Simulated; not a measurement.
# SiPH (singlet): one geometry, many settings at a displaced geometry (v1)

What do other methods and options give for SiPH (singlet) at this geometry, and how long do they take?

Program: an electronic-structure code, Gaussian basis. Level of theory: the settings change from run to run. These are calculated values, not measurements.

7 further runs of the same task are left out: 2 that didn't finish, 5 set aside as unsound or not needed. Runs told in other sessions of the task aren't counted.

**1. The geometry**

The geometry is a PBE0/def2-TZVP stationary point (not a proven minimum) with its atoms shifted at random (size 0.040 Å).

3 atoms, charge 0, spin multiplicity 1.

Atoms are counted from 1 here; the program's logs count them from 0.

Bond lengths: Si1–P2 1.956 Å, Si1–H3 1.431 Å. Angles: P2–Si1–H3 177.8°.

Coordinates:

```xyz
3

Si   -0.0154   -0.0090    0.1754
P    -0.0163   -0.0252   -1.7801
H     0.0317    0.0342    1.6047
```

**2. MRCISD+Q(2,4)/cc-pVDZ**

in.yaml

```yaml
crystal:
  periodic: [false, false, false]
  atoms:
    - {symbol: Si, position_ang: [-0.015433, -0.009008, 0.175440]}
    - {symbol: P, position_ang: [-0.016266, -0.025151, -1.780113]}
    - {symbol: H, position_ang: [0.031698, 0.034159, 1.604673]}
basis:
  gaussian: {orbitals: cc-pVDZ}
correlation: {method: fic_mrcisd_q, electrons: outside_noble_gas, active_space: {window: {electrons: 2, orbitals: 4}, states: [{multiplicity: 1, weights: [1, 0.5, 0.5]}]}}
scf: {lower_state_search: light}
```

On the command line:

```console
$ dft run in.yaml --threads 1 --pin off --events-out ev --progress --plain --max-ram 2393MiB
```

What it wrote:

```text
Functional definition: HF
  name "HF"
  cite "Fock, Z. Phys. 61, 126 (1930) doi:10.1007/BF01340294"
  parent pbe
  exchange = exact_x
  correlation = 0
746 factors; integrals over basis functions are off by at most 1.4e-7 eV
mean field evaluation 1: about -17146.5200 eV, gradient 1.6e1 eV
mean field evaluation 2: about -17146.5240 eV, gradient 1.6e1 eV
mean field evaluation 4: about -17147.7367 eV, gradient 1.8e0 eV
mean field evaluation 8: about -17147.7670 eV, gradient 5.6e-4 eV
mean field -17147.76698174 eV, -630.1688134050 hartree, gradient 1.0e-6 eV, S^2 0.000000; 0 other end points of the search recorded, 0 dependent functions left out; unrestricted orbitals would lower it
reference -17147.76698174 eV, -630.1688134050 hartree; 15, 15 occupied and 26, 26 virtual orbitals, 746 factors
state -17148.24344835 eV, -630.1863232301 hartree
state -17144.77086073 eV, -630.0587079886 hartree
state -17143.49827521 eV, -630.0119413336 hartree
contracted CI cycle   1: correlation 0.00000000 eV, 0.0000000000 hartree, residual 1.62e1 eV
contracted CI cycle   2: correlation -5.12542997 eV, -0.1883560772 hartree, residual 3.53e0 eV
contracted CI cycle   3: correlation -5.40991988 eV, -0.1988108886 hartree, residual 1.08e0 eV
contracted CI cycle   4: correlation -5.44104835 eV, -0.1999548388 hartree, residual 3.97e-1 eV
contracted CI cycle   5: correlation -5.44555315 eV, -0.2001203872 hartree, residual 1.49e-1 eV
contracted CI cycle   6: correlation -5.44611322 eV, -0.2001409692 hartree, residual 5.35e-2 eV
contracted CI cycle   7: correlation -5.44618256 eV, -0.2001435174 hartree, residual 1.68e-2 eV
contracted CI cycle   8: correlation -5.44619008 eV, -0.2001437938 hartree, residual 5.53e-3 eV
contracted CI cycle   9: correlation -5.44619089 eV, -0.2001438238 hartree, residual 2.07e-3 eV
contracted CI cycle  10: correlation -5.44619098 eV, -0.2001438271 hartree, residual 6.59e-4 eV
state -17148.24344835 eV, -630.1863232301 hartree; corrected -17154.45337733 eV, -630.4145339107 hartree
contracted CI cycle   1: correlation 0.00000000 eV, 0.0000000000 hartree, residual 1.60e1 eV
contracted CI cycle   2: correlation -4.98801331 eV, -0.1833061081 hartree, residual 2.95e0 eV
contracted CI cycle   3: correlation -5.19694279 eV, -0.1909841248 hartree, residual 8.48e-1 eV
contracted CI cycle   4: correlation -5.21580835 eV, -0.1916774215 hartree, residual 2.64e-1 eV
contracted CI cycle   5: correlation -5.21775854 eV, -0.1917490897 hartree, residual 8.60e-2 eV
contracted CI cycle   6: correlation -5.21795375 eV, -0.1917562636 hartree, residual 2.88e-2 eV
contracted CI cycle   7: correlation -5.21797603 eV, -0.1917570821 hartree, residual 9.68e-3 eV
contracted CI cycle   8: correlation -5.21797866 eV, -0.1917571789 hartree, residual 3.69e-3 eV
contracted CI cycle   9: correlation -5.21797911 eV, -0.1917571953 hartree, residual 1.58e-3 eV
contracted CI cycle  10: correlation -5.21797919 eV, -0.1917571982 hartree, residual 6.25e-4 eV
contracted CI cycle  11: correlation -5.21797920 eV, -0.1917571987 hartree, residual 2.43e-4 eV
state -17144.77086073 eV, -630.0587079886 hartree; corrected -17150.64077104 eV, -630.2744232139 hartree
contracted CI cycle   1: correlation 0.00000000 eV, 0.0000000000 hartree, residual 1.63e1 eV
contracted CI cycle   2: correlation -5.20189426 eV, -0.1911660880 hartree, residual 3.34e0 eV
contracted CI cycle   3: correlation -5.46807101 eV, -0.2009479031 hartree, residual 1.05e0 eV
contracted CI cycle   4: correlation -5.49743006 eV, -0.2020268283 hartree, residual 3.79e-1 eV
contracted CI cycle   5: correlation -5.50156774 eV, -0.2021788854 hartree, residual 1.39e-1 eV
contracted CI cycle   6: correlation -5.50209485 eV, -0.2021982561 hartree, residual 5.06e-2 eV
contracted CI cycle   7: correlation -5.50216367 eV, -0.2022007852 hartree, residual 1.76e-2 eV
contracted CI cycle   8: correlation -5.50217208 eV, -0.2022010943 hartree, residual 6.20e-3 eV
contracted CI cycle   9: correlation -5.50217315 eV, -0.2022011336 hartree, residual 2.41e-3 eV
contracted CI cycle  10: correlation -5.50217333 eV, -0.2022011404 hartree, residual 1.11e-3 eV
state -17143.49827521 eV, -630.0119413336 hartree; corrected -17149.81325299 eV, -630.2440124865 hartree
Total energy: -17152.34019467 eV, -630.3368758804 hartree
```

It took 3.4 s on 1 thread of Arm Neoverse V1, shared host.

From the report: 10 determinants; active occupations (of the averaged states) 1.43, 0.25, 0.25, 0.07.

**3. BCCD/def2-SVPD**

in.yaml

```yaml
crystal:
  periodic: [false, false, false]
  atoms:
    - {symbol: Si, position_ang: [-0.015433, -0.009008, 0.175440]}
    - {symbol: P, position_ang: [-0.016266, -0.025151, -1.780113]}
    - {symbol: H, position_ang: [0.031698, 0.034159, 1.604673]}
basis:
  gaussian: {orbitals: def2-SVPD}
magnetization: {spin_polarized: false}
hamiltonian: {xc: {name: PBE0}}
correlation: {method: bccd, electrons: all}
scf: {lower_state_search: light}
```

The command is unchanged.

What it wrote:

```text
Functional definition: PBE0
  name "PBE0"
  cite "Adamo & Barone, J. Chem. Phys. 110, 6158 (1999) doi:10.1063/1.478522"
  cite "Perdew, Burke & Ernzerhof, Phys. Rev. Lett. 77, 3865 (1996) doi:10.1103/PhysRevLett.77.3865"
  parent pbe
  parameter a = 0.25
  parameter kappa = 0.804
  parameter beta = 0.06672455060314922
  exchange = (1 - a)*pbe_x(kappa = kappa, mu = beta*pi^2/3) + a*exact_x
  correlation = pbe_c(beta = beta)
524 factors; integrals over basis functions are off by at most 1.2e-3 eV
mean field evaluation 1: about -17166.9881 eV, gradient 1.7e1 eV
mean field evaluation 2: about -17166.9876 eV, gradient 1.7e1 eV
mean field evaluation 4: about -17168.0582 eV, gradient 5.2e0 eV
mean field evaluation 8: about -17168.1757 eV, gradient 3.2e-1 eV
mean field evaluation 16: about -17168.1762 eV, gradient 2.9e-6 eV
mean field -17168.17620296 eV, -630.9188384509 hartree, gradient 2.9e-6 eV, S^2 0.000000; 0 other end points of the search recorded, 0 dependent functions left out
reference -17142.04358737 eV, -629.9584825413 hartree; 15, 15 occupied and 41, 41 virtual orbitals, 524 factors
second order -6.97158057 eV of doubles, -0.24604117 eV of singles
cycle   1  -6.99542367 eV  change    2.1e-1 eV  update   1.2e-1
cycle   2  -7.25107677 eV  change   -2.6e-1 eV  update   5.5e-2
cycle   3  -7.35586907 eV  change   -1.0e-1 eV  update   2.3e-2
cycle   4  -7.37830983 eV  change   -2.2e-2 eV  update   8.9e-3
cycle   5  -7.38058539 eV  change   -2.3e-3 eV  update   3.2e-3
cycle   6  -7.38151031 eV  change   -9.2e-4 eV  update   9.5e-4
cycle   7  -7.38161183 eV  change   -1.0e-4 eV  update   3.1e-4
cycle   8  -7.38166644 eV  change   -5.5e-5 eV  update   8.2e-5
cycle   9  -7.38171448 eV  change   -4.8e-5 eV  update   3.8e-5
cycle  10  -7.38169633 eV  change    1.8e-5 eV  update   1.6e-5
Total energy: -17149.42528370 eV, -630.2297548781 hartree
```

Wall time 2.4 s (1 thread of Arm Neoverse V1, shared host).

From the report: correlation -7.3817 eV; largest double amplitude 0.11.

**4. BCCD/STO-3G**

Edit in.yaml of step 3 so:

```diff
@@ -7,6 +7,6 @@
 basis:
-  gaussian: {orbitals: def2-SVPD}
+  gaussian: {orbitals: STO-3G, point_charges: [{charge: 1.00, position_ang: [4.057, -0.927, -0.864]}]}
 magnetization: {spin_polarized: false}
 hamiltonian: {xc: {name: PBE0}}
-correlation: {method: bccd, electrons: all}
-scf: {lower_state_search: light}
+correlation: {method: bccd, electrons: outside_noble_gas}
+scf: {omitted_lower_state_checks: [cluster_reference]}
```

Launched as before.

What it wrote:

```text
Functional definition: PBE0
  name "PBE0"
  cite "Adamo & Barone, J. Chem. Phys. 110, 6158 (1999) doi:10.1063/1.478522"
  cite "Perdew, Burke & Ernzerhof, Phys. Rev. Lett. 77, 3865 (1996) doi:10.1103/PhysRevLett.77.3865"
  parent pbe
  parameter a = 0.25
  parameter kappa = 0.804
  parameter beta = 0.06672455060314922
  exchange = (1 - a)*pbe_x(kappa = kappa, mu = beta*pi^2/3) + a*exact_x
  correlation = pbe_c(beta = beta)
these checks for a lower state are left out or cut short: cluster_reference
199 factors; integrals over basis functions are off by at most 1.5e-5 eV
mean field evaluation 1: about -16973.7851 eV, gradient 2.4e1 eV
mean field evaluation 2: about -16973.7756 eV, gradient 2.4e1 eV
mean field evaluation 4: about -16975.8100 eV, gradient 6.5e0 eV
mean field evaluation 8: about -16975.9670 eV, gradient 1.1e-1 eV
mean field -16975.96701364 eV, -623.8552810275 hartree, gradient 2.1e-6 eV, S^2 0.000000; 0 other end points of the search recorded, 0 dependent functions left out
10 core orbitals not correlated: weight in the atoms' cores, before any rotation towards them, 0.999 or more for the frozen orbitals, at most 0.000 for the correlated occupied ones
reference -16950.84104756 eV, -622.9319188053 hartree; 5, 5 occupied and 4, 4 virtual orbitals, 199 factors
second order -4.27618725 eV of doubles, -0.07466789 eV of singles
cycle   1  -3.59628436 eV  change    7.4e-1 eV  update   1.6e-1
cycle   2  -3.96911525 eV  change   -3.7e-1 eV  update   1.1e-1
cycle   3  -4.12293541 eV  change   -1.5e-1 eV  update   3.4e-2
cycle   4  -4.22300514 eV  change   -1.0e-1 eV  update   2.1e-2
cycle   5  -4.26597886 eV  change   -4.3e-2 eV  update   7.3e-3
cycle   6  -4.26616507 eV  change   -1.9e-4 eV  update   1.6e-3
cycle   7  -4.26465262 eV  change    1.5e-3 eV  update   3.6e-4
cycle   8  -4.26561030 eV  change   -9.6e-4 eV  update   1.8e-4
cycle   9  -4.26546465 eV  change    1.5e-4 eV  update   3.4e-5
cycle  10  -4.26547759 eV  change   -1.3e-5 eV  update   6.0e-6
cycle  11  -4.26547789 eV  change   -3.0e-7 eV  update   1.6e-6
WARN: the results are in doubt because among natural orbitals full CI differs from the method by -0.158 eV
Total energy: -16955.10652545 eV, -623.0886722264 hartree
In doubt: among natural orbitals full CI differs from the method by -0.158 eV
Checks for a lower state left out: cluster_reference
```

Wall time 0.54 s (1 thread of Arm Neoverse V1, shared host).

From the report: correlation -4.2655 eV; largest double amplitude 0.21. Mind the lines of doubt at the end of the log.

**5. CCSD(T)/cc-pVTZ**

in.yaml

```yaml
crystal:
  periodic: [false, false, false]
  atoms:
    - {symbol: Si, position_ang: [-0.015433, -0.009008, 0.175440]}
    - {symbol: P, position_ang: [-0.016266, -0.025151, -1.780113]}
    - {symbol: H, position_ang: [0.031698, 0.034159, 1.604673]}
basis:
  gaussian: {orbitals: cc-pVTZ}
magnetization: {spin_polarized: false}
hamiltonian: {xc: {name: B3LYP}}
correlation: {method: ccsd_t, electrons: valence, diis_vectors: 2}
output: {forces: true}
```

Launched as before.

What it wrote:

```text
Functional definition: B3LYP
  name "B3LYP"
  cite "Stephens, Devlin, Chabalowski & Frisch, J. Phys. Chem. 98, 11623 (1994) doi:10.1021/j100096a001"
  cite "Becke, Phys. Rev. A 38, 3098 (1988) doi:10.1103/PhysRevA.38.3098"
  cite "Lee, Yang & Parr, Phys. Rev. B 37, 785 (1988) doi:10.1103/PhysRevB.37.785"
  cite "Vosko, Wilk & Nusair, Can. J. Phys. 58, 1200 (1980) doi:10.1139/p80-159"
  parameter a0 = 0.2
  parameter ax = 0.72
  parameter ac = 0.81
  exchange = (1 - a0 - ax)*slater_x + ax*b88_x + a0*exact_x
  correlation = (1 - ac)*vwn_rpa_c + ac*lyp_c
479 factors; integrals over basis functions are off by at most 1.3e-3 eV
mean field evaluation 1: about -17180.2795 eV, gradient 2.2e1 eV
mean field evaluation 2: about -17180.2783 eV, gradient 2.2e1 eV
mean field evaluation 4: about -17181.5942 eV, gradient 1.1e1 eV
mean field evaluation 8: about -17182.1317 eV, gradient 5.8e-1 eV
mean field evaluation 16: about -17182.1332 eV, gradient 2.1e-5 eV
mean field -17182.13319713 eV, -631.4317485263 hartree, gradient 6.0e-6 eV, S^2 0.000000; 0 other end points of the search recorded, 0 dependent functions left out
10 core orbitals not correlated: weight in the atoms' cores, before any rotation towards them, 1.000 or more for the frozen orbitals, at most 0.000 for the correlated occupied ones
reference -17147.87664374 eV, -630.1728434091 hartree; 5, 5 occupied and 67, 67 virtual orbitals, 479 factors
second order -7.52850861 eV of doubles, -0.27913361 eV of singles
cycle   1  -7.48957296 eV  change    3.1e-1 eV  update   1.2e-1
cycle   2  -7.81344122 eV  change   -3.2e-1 eV  update   5.0e-2
cycle   3  -7.91518770 eV  change   -1.0e-1 eV  update   1.7e-2
cycle   4  -7.91464539 eV  change    5.4e-4 eV  update   6.2e-3
cycle   5  -7.92938778 eV  change   -1.5e-2 eV  update   2.9e-3
cycle   6  -7.92458259 eV  change    4.8e-3 eV  update   1.2e-3
cycle   7  -7.92566647 eV  change   -1.1e-3 eV  update   5.4e-4
cycle   8  -7.92544992 eV  change    2.2e-4 eV  update   2.5e-4
cycle   9  -7.92517889 eV  change    2.7e-4 eV  update   8.3e-5
cycle  10  -7.92522616 eV  change   -4.7e-5 eV  update   4.3e-5
cycle  11  -7.92514913 eV  change    7.7e-5 eV  update   2.0e-5
cycle  12  -7.92515910 eV  change   -1.0e-5 eV  update   9.7e-6
cycle  13  -7.92515389 eV  change    5.2e-6 eV  update   5.1e-6
cycle  14  -7.92515089 eV  change    3.0e-6 eV  update   2.1e-6
perturbative correction -0.59175199 eV, -0.0217464844 hartree
the calculation of the forces begins
Total energy: -17156.39354661 eV, -630.4858338167 hartree
Atom 0 at    -0.015433    -0.009008     0.175440 Å, force    -0.011709    -0.010430    -0.318143 eV/Å
Atom 1 at    -0.016266    -0.025151    -1.780113 Å, force    -0.009637    -0.012206    -0.716365 eV/Å
Atom 2 at     0.031698     0.034159     1.604673 Å, force     0.021346     0.022636     1.034508 eV/Å
Dipole moment:     0.005563     0.007417     0.460089 e Å
```

Run time: 7.5 s. Hardware: 1 thread of Arm Neoverse V1, shared host.

From the report: correlation -8.5169 eV; T1 0.011; largest double amplitude 0.11. The orbitals are Kohn-Sham ones, so correlation energy and T1 don't compare with those on Hartree-Fock orbitals.

**6. CCSDT(Q)/B/6-31G**

in.yaml

```yaml
crystal:
  periodic: [false, false, false]
  atoms:
    - {symbol: Si, position_ang: [-0.015433, -0.009008, 0.175440]}
    - {symbol: P, position_ang: [-0.016266, -0.025151, -1.780113]}
    - {symbol: H, position_ang: [0.031698, 0.034159, 1.604673]}
basis:
  gaussian: {orbitals: 6-31G}
magnetization: {spin_polarized: true, initial_magnetization: 0}
hamiltonian: {xc: {name: B3LYP}, pseudopotentials: {relativity: none}}
correlation: {method: ccsdt_q_b, electrons: outside_noble_gas}
accuracy: high
```

Launched as before.

What it wrote:

```text
Functional definition: B3LYP
  name "B3LYP"
  cite "Stephens, Devlin, Chabalowski & Frisch, J. Phys. Chem. 98, 11623 (1994) doi:10.1021/j100096a001"
  cite "Becke, Phys. Rev. A 38, 3098 (1988) doi:10.1103/PhysRevA.38.3098"
  cite "Lee, Yang & Parr, Phys. Rev. B 37, 785 (1988) doi:10.1103/PhysRevB.37.785"
  cite "Vosko, Wilk & Nusair, Can. J. Phys. 58, 1200 (1980) doi:10.1139/p80-159"
  parameter a0 = 0.2
  parameter ax = 0.72
  parameter ac = 0.81
  exchange = (1 - a0 - ax)*slater_x + ax*b88_x + a0*exact_x
  correlation = (1 - ac)*vwn_rpa_c + ac*lyp_c
556 factors; integrals over basis functions are off by at most 3.3e-9 eV
mean field evaluation 1: about -17177.7010 eV, gradient 1.4e1 eV
mean field evaluation 2: about -17177.7510 eV, gradient 1.4e1 eV
mean field evaluation 4: about -17179.3883 eV, gradient 2.7e0 eV
mean field evaluation 8: about -17179.4554 eV, gradient 8.0e-2 eV
mean field evaluation 16: about -17179.4555 eV, gradient 4.2e-7 eV
mean field -17179.45547333 eV, -631.3333439917 hartree, gradient 6.4e-9 eV, S^2 0.000000; 2 other end points of the search recorded, 0 dependent functions left out
10 core orbitals not correlated: weight in the atoms' cores, before any rotation towards them, 1.000 or more for the frozen orbitals, at most 0.000 for the correlated occupied ones
reference -17144.95869163 eV, -630.0656106468 hartree; 5, 5 occupied and 13, 13 virtual orbitals, 556 factors
second order -3.80767803 eV of doubles, -0.17241065 eV of singles
cycle   1  -3.71774781 eV  change    2.5e-1 eV  update   1.2e-1
cycle   2  -4.00509644 eV  change   -2.9e-1 eV  update   6.6e-2
cycle   3  -4.18896953 eV  change   -1.8e-1 eV  update   2.6e-2
cycle   4  -4.21547193 eV  change   -2.7e-2 eV  update   1.2e-2
cycle   5  -4.21463653 eV  change    8.4e-4 eV  update   6.1e-3
cycle   6  -4.21583246 eV  change   -1.2e-3 eV  update   1.9e-3
cycle   7  -4.21597316 eV  change   -1.4e-4 eV  update   6.5e-4
cycle   8  -4.21594903 eV  change    2.4e-5 eV  update   1.8e-4
cycle   9  -4.21587184 eV  change    7.7e-5 eV  update   6.9e-5
cycle  10  -4.21586253 eV  change    9.3e-6 eV  update   2.6e-5
cycle  11  -4.21587172 eV  change   -9.2e-6 eV  update   1.2e-5
cycle  12  -4.21587330 eV  change   -1.6e-6 eV  update   3.8e-6
cycle  13  -4.21587341 eV  change   -1.1e-7 eV  update   1.7e-6
cycle  14  -4.21587343 eV  change   -2.1e-8 eV  update   6.1e-7
cycle  15  -4.21587321 eV  change    2.2e-7 eV  update   2.1e-7
cycle  16  -4.21587305 eV  change    1.6e-7 eV  update   8.9e-8
cycle  17  -4.21587307 eV  change   -2.6e-8 eV  update   4.1e-8
cycle  18  -4.21587314 eV  change   -6.3e-8 eV  update   3.1e-8
cycle  19  -4.21587313 eV  change    1.1e-8 eV  update   1.5e-8
cycle  20  -4.21587314 eV  change   -1.7e-8 eV  update   7.5e-9
cycle  21  -4.21587314 eV  change   -2.2e-9 eV  update   3.2e-9
cycle  22  -4.21587315 eV  change   -4.6e-9 eV  update   1.7e-9
cycle  23  -4.21587315 eV  change   -1.7e-9 eV  update  6.0e-10
cycle  24  -4.21587315 eV  change  -3.0e-10 eV  update  1.9e-10
perturbative correction -0.04216247 eV, -0.0015494421 hartree
Total energy: -17149.21672724 eV, -630.2220905696 hartree
```

Run time: 7 s. Hardware: 1 thread of Arm Neoverse V1, shared host.

From the report: ⟨S²⟩ of the determinant 0.000 (pure singlet: 0.00); correlation -4.2580 eV; T1 0.013; largest double amplitude 0.16. The orbitals are Kohn-Sham ones, so correlation energy and T1 don't compare with those on Hartree-Fock orbitals.

**7. NEVPT4(SD)(2,9)/6-31G**

in.yaml

```yaml
crystal:
  periodic: [false, false, false]
  atoms:
    - {symbol: Si, position_ang: [-0.015433, -0.009008, 0.175440]}
    - {symbol: P, position_ang: [-0.016266, -0.025151, -1.780113]}
    - {symbol: H, position_ang: [0.031698, 0.034159, 1.604673]}
basis:
  gaussian: {orbitals: 6-31G}
correlation: {method: fic_nevpt4_sd, electrons: valence, active_space: {window: {electrons: 2, orbitals: 9}}}
accuracy: high
scf: {lower_state_search: off}
```

Launched as before.

What it wrote:

```text
Functional definition: HF
  name "HF"
  cite "Fock, Z. Phys. 61, 126 (1930) doi:10.1007/BF01340294"
  parent pbe
  exchange = exact_x
  correlation = 0
these checks for a lower state are left out or cut short: stability, starts, cluster_reference, orbital_swaps, neighbouring_geometries, increment
556 factors; integrals over basis functions are off by at most 3.3e-9 eV
mean field evaluation 1: about -17143.8783 eV, gradient 1.7e1 eV
mean field evaluation 2: about -17143.8832 eV, gradient 1.7e1 eV
mean field evaluation 4: about -17145.2172 eV, gradient 1.3e0 eV
mean field evaluation 8: about -17145.2361 eV, gradient 3.3e-2 eV
mean field -17145.23613261 eV, -630.0758064148 hartree, gradient 1.2e-8 eV, S^2 0.000000; 0 other end points of the search recorded, 0 dependent functions left out
reference -17145.23613261 eV, -630.0758064148 hartree; 15, 15 occupied and 13, 13 virtual orbitals, 556 factors
state -17145.90145832 eV, -630.1002566837 hartree
state -17145.90145832 eV, -630.1002566837 hartree; corrected -17149.03918923 eV, -630.2155661680 hartree
WARN: 2 active orbitals are nearly empty or full. The corrections depend on them more than the energy does, and are more stable in an active space without them
Total energy: -17149.03918923 eV, -630.2155661680 hartree
Checks for a lower state left out: stability, starts, cluster_reference, orbital_swaps, neighbouring_geometries, increment
```

It took 8 s on 1 thread of Arm Neoverse V1, shared host; peak memory 0.31 GiB.

From the report: 65 determinants; active occupations 1.89, 0.11, 0.00, 0.00, 0.00, 0.00, 0.00, 0.00, 0.00. 

[end of part 1 of 2]
